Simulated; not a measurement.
Sb2Te3 in space group R-3m (No. 166; Sb on 6c, Te on 3a, Te on 6c), plane-wave PAW PBE, all energies at zero smearing, with the estimated change up to a 700 eV cutoff added, with one set of potentials and settings (totals compare only within such a set). Cell of 5 atoms (2 Sb, 3 Te): -33909.505 eV.

| element | reference phase | E (eV/atom) |
|---|---|---|
| Sb | R-3m, 2 atoms in the cell | -6484.4916 |
| Te | P3_221, 3 atoms in the cell | -6979.9590 |

Formation energy per atom, worked out: (-33909.505 − 2×(-6484.4916) − 3×(-6979.9590))/5 = -0.129 eV/atom (-12 kJ per mol of atoms), at 0 K, without zero-point energy or fitted corrections.

Measured, for comparison: ΔH_f (eV/atom) -0.12 [room temperature; 298 K; as given in Amanda Wang, Ryan Kingsbury, Matthew McDermott et al., Scientific Reports (2021), doi:10.1038/s41598-021-94550-5] against -0.13. The calculation is for a static lattice.

Symmetry was held in the PBE relaxation. The references are the lowest solids computed at this level, not always the standard phases. Scalar-relativistic: spin–orbit coupling is off unless named, which matters more the heavier the elements.

Potentials: the later of the program's two PAW sets.
